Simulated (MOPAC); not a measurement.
A run for MOPAC: PM7 on C4H4S (SMILES c1ccsc1), 2S+1 = 3, a spin state set in the input, which need not be the lowest.

```
PM7 1SCF PRECISE CHARGE=0 UHF MS=1 THREADS=1
C4H4S

C      0.41566334 1    -1.30810446 1     0.59702912 1
C     -0.90369258 1    -1.10625505 1     0.44709791 1
C     -1.22167958 1     0.16296203 1    -0.20818450 1
S      0.22222339 1     1.17469358 1    -0.37404178 1
C      1.22982011 1    -0.21209503 1     0.07040320 1
H      0.86190036 1    -2.18697410 1     1.04050236 1
H     -1.67540388 1    -1.79878973 1     0.75216386 1
H     -2.06746543 1     0.31261399 1    -0.86578140 1
H      2.20472705 1    -0.34099244 1    -0.38029072 1
```

It printed:

```
*******************************************************************************
 **                                                                           **
 **                              MOPAC v23.2.5                                **
 **                                                                           **
 *******************************************************************************
 ** MOPAC's Digital Object Identifier: https://doi.org/10.5281/zenodo.6511958 **
 **                                                                           **
 ** Please cite the open-source release paper for use of this MOPAC version:  **
 ** J. E. Moussa and J. J. P. Stewart (2026)                                  **
 ** MOPAC: An open-source semiempirical molecular orbital program             **
 ** J. Open Source Softw., 11(119), 8025, https://doi.org/10.21105/joss.08025 **
 *******************************************************************************

                              PM7 CALCULATION RESULTS

 *******************************************************************************
 *  PM7        - The PM7 Hamiltonian to be used
 *  UHF        - UNRESTRICTED HARTREE-FOCK CALCULATION
 *
 *
 *
 *                 CHARGE ON SYSTEM = 0
 *
 *
 *
 *  MS=        - IN MECI, MAGNETIC COMPONENT OF SPIN =  1.0
 *  PRECISE    - TIGHTER CRITERIA TO BE USED
 *  1SCF       - DO 1 SCF AND THEN STOP
 *  THREADS=1  - MULTI-THREADING NOT USED
 *  T=         - A TIME OF 172800.0 SECONDS REQUESTED
 *  DUMP=N     - RESTART FILE WRITTEN EVERY 7200.0 SECONDS REQUESTED
 *******************************************************************************
PM7 1SCF PRECISE CHARGE=0 UHF MS=1 THREADS=1
 C4H4S

   ATOM   CHEMICAL          X               Y               Z
  NUMBER   SYMBOL      (ANGSTROMS)     (ANGSTROMS)     (ANGSTROMS)

     1       C          0.41566334  *  -1.30810446  *   0.59702912  *
     2       C         -0.90369258  *  -1.10625505  *   0.44709791  *
     3       C         -1.22167958  *   0.16296203  *  -0.20818450  *
     4       S          0.22222339  *   1.17469358  *  -0.37404178  *
     5       C          1.22982011  *  -0.21209503  *   0.07040320  *
     6       H          0.86190036  *  -2.18697410  *   1.04050236  *
     7       H         -1.67540388  *  -1.79878973  *   0.75216386  *
     8       H         -2.06746543  *   0.31261399  *  -0.86578140  *
     9       H          2.20472705  *  -0.34099244  *  -0.38029072  *



          CARTESIAN COORDINATES

    NO.       ATOM           X           Y           Z

     1         C          0.4157     -1.3081      0.5970
     2         C         -0.9037     -1.1063      0.4471
     3         C         -1.2217      0.1630     -0.2082
     4         S          0.2222      1.1747     -0.3740
     5         C          1.2298     -0.2121      0.0704
     6         H          0.8619     -2.1870      1.0405
     7         H         -1.6754     -1.7988      0.7522
     8         H         -2.0675      0.3126     -0.8658
     9         H          2.2047     -0.3410     -0.3803

 General Reference for PM7:
 "Optimization of Parameters for Semiempirical Methods VI: More Modifications to the
 NDDO Approximations and Re-optimization of Parameters", J. J. P. Stewart, J. Mol. Mod., 1:32, 19 (2013)
 https://link.springer.com/article/10.1007/s00894-012-1667-x

           Empirical Formula: C4 H4 S  =     9 atoms



      MOLECULAR POINT GROUP   :   Cs


          UHF CALCULATION, NO. OF ALPHA ELECTRONS =   14
                           NO. OF BETA  ELECTRONS =   12

 -------------------------------------------------------------------------------
 PM7 1SCF PRECISE CHARGE=0 UHF MS=1 THREADS=1
 C4H4S



     1SCF WAS SPECIFIED, SO BFGS WAS NOT USED
     SCF FIELD WAS ACHIEVED


                              PM7 CALCULATION
                                                       MOPAC v23.2.5 Linux




          FINAL HEAT OF FORMATION =         73.94735 KCAL/MOL =     309.39572 KJ/MOL


          COSMO AREA              =        114.35 SQUARE ANGSTROMS
          COSMO VOLUME            =        103.33 CUBIC ANGSTROMS

          IONIZATION POTENTIAL    =          7.831747 EV
          ALPHA SOMO LUMO (EV)    =         -7.832 -0.192
          BETA  SOMO LUMO (EV)    =         -9.282 -1.634
          NO. OF ALPHA ELECTRONS  =         14
          NO. OF BETA  ELECTRONS  =         12
          MOLECULAR WEIGHT        =         84.1356         POINT GROUP:  Cs

          MOLECULAR DIMENSIONS (Angstroms)

            Atom       Atom       Distance
            H     9    H     8     4.34908
            H     7    S     4     3.47030
            H     6    H     8     0.67441


          SCF CALCULATIONS        =          1





   ATOM   CHEMICAL          X               Y               Z
  NUMBER   SYMBOL      (ANGSTROMS)     (ANGSTROMS)     (ANGSTROMS)

     1       C          0.41566334  *  -1.30810446  *   0.59702912  *
     2       C         -0.90369258  *  -1.10625505  *   0.44709791  *
     3       C         -1.22167958  *   0.16296203  *  -0.20818450  *
     4       S          0.22222339  *   1.17469358  *  -0.37404178  *
     5       C          1.22982011  *  -0.21209503  *   0.07040320  *
     6       H          0.86190036  *  -2.18697410  *   1.04050236  *
     7       H         -1.67540388  *  -1.79878973  *   0.75216386  *
     8       H         -2.06746543  *   0.31261399  *  -0.86578140  *
     9       H          2.20472705  *  -0.34099244  *  -0.38029072  *

                             CARTESIAN COORDINATES

   1    C        0.415663340    -1.308104460     0.597029120
   2    C       -0.903692580    -1.106255050     0.447097910
   3    C       -1.221679580     0.162962030    -0.208184500
   4    S        0.222223390     1.174693580    -0.374041780
   5    C        1.229820110    -0.212095030     0.070403200
   6    H        0.861900360    -2.186974100     1.040502360
   7    H       -1.675403880    -1.798789730     0.752163860
   8    H       -2.067465430     0.312613990    -0.865781400
   9    H        2.204727050    -0.340992440    -0.380290720


           Empirical Formula: C4 H4 S  =     9 atoms



      MOLECULAR POINT GROUP   :   Cs


          ALPHA EIGENVALUES
 -30.68473 -25.37136 -23.95195 -19.53655 -18.56827 -17.31059 -14.38749 -13.64322
 -13.11546 -12.90642 -11.40715 -10.52540  -9.90863  -7.83175  -0.19153   0.41834
   0.55564   0.86008   1.03250   1.11176   2.04308   2.51586   3.82866   4.12724
   5.17378   5.45672   5.67153   5.71953   5.79121


           BETA EIGENVALUES
 -30.49558 -25.24672 -23.57913 -19.23029 -18.37104 -17.18240 -14.02913 -13.35811
 -12.62682 -11.92094 -11.06702  -9.28224  -1.63371  -0.04343   0.24639   0.67312
   1.02788   1.06669   1.52701   1.80860   2.30880   2.79716   4.13963   4.34224
   5.27858   5.57399   5.77326   5.80903   5.89983


              NET ATOMIC CHARGES AND DIPOLE CONTRIBUTIONS

  ATOM NO.   TYPE          CHARGE      No. of ELECS.   s-Pop       p-Pop       d-Pop
    1          C          -0.152975        4.1530     1.09034     3.06263
    2          C          -0.152975        4.1530     1.09034     3.06263
    3          C          -0.225444        4.2254     1.15397     3.07148
    4          S           0.094363        5.9056     1.88636     3.87040     0.14888
    5          C          -0.225444        4.2254     1.15397     3.07148
    6          H           0.164884        0.8351     0.83512
    7          H           0.164884        0.8351     0.83512
    8          H           0.166353        0.8336     0.83365
    9          H           0.166353        0.8336     0.83365
 DIPOLE           X         Y         Z       TOTAL
 POINT-CHG.    -0.084    -0.820    -0.363     0.901
 HYBRID        -0.133    -0.848     0.024     0.859
 SUM           -0.217    -1.668    -0.339     1.716


          ATOMIC ORBITAL ELECTRON POPULATIONS

     Atom    s        px        py        pz      x^2-y^2     xz        z^2       yz        xy
    1  C   1.09034   1.00154   1.04783   1.01326
    2  C   1.09034   1.03717   1.02023   1.00523
    3  C   1.15397   1.02720   0.99887   1.04541
    4  S   1.88636   0.90745   1.17471   1.78824   0.03015   0.01052   0.02216   0.02882   0.05723
    5  C   1.15397   1.05572   0.98679   1.02897
    6  H   0.83512
    7  H   0.83512
    8  H   0.83365
    9  H   0.83365


                    (SZ)    =    1.000000
                    (S**2)  =    2.018941


          ATOMIC ORBITAL SPIN POPULATIONS

    Atom   Total    s     px     py     pz   x^2-y^2  xz     z^2    yz     xy
         Atomic
    1  C  0.0534 -0.002 -0.007 -0.000  0.062
    2  C  0.0534 -0.002  0.000 -0.004  0.059
    3  C  0.9194  0.035  0.158  0.194  0.531
    4  S  0.0989  0.005 -0.036 -0.050  0.126  0.015  0.004  0.006  0.021  0.008
    5  C  0.9194  0.035  0.114  0.131  0.640
    6  H -0.0012 -0.001
    7  H -0.0012 -0.001
    8  H -0.0210 -0.021
    9  H -0.0210 -0.021

 **********************
 *                    *
 * JOB ENDED NORMALLY *
 *                    *
 **********************




 == MOPAC DONE ==
```

The run finished.

Cost: about 0.020 core-seconds (a rough figure).
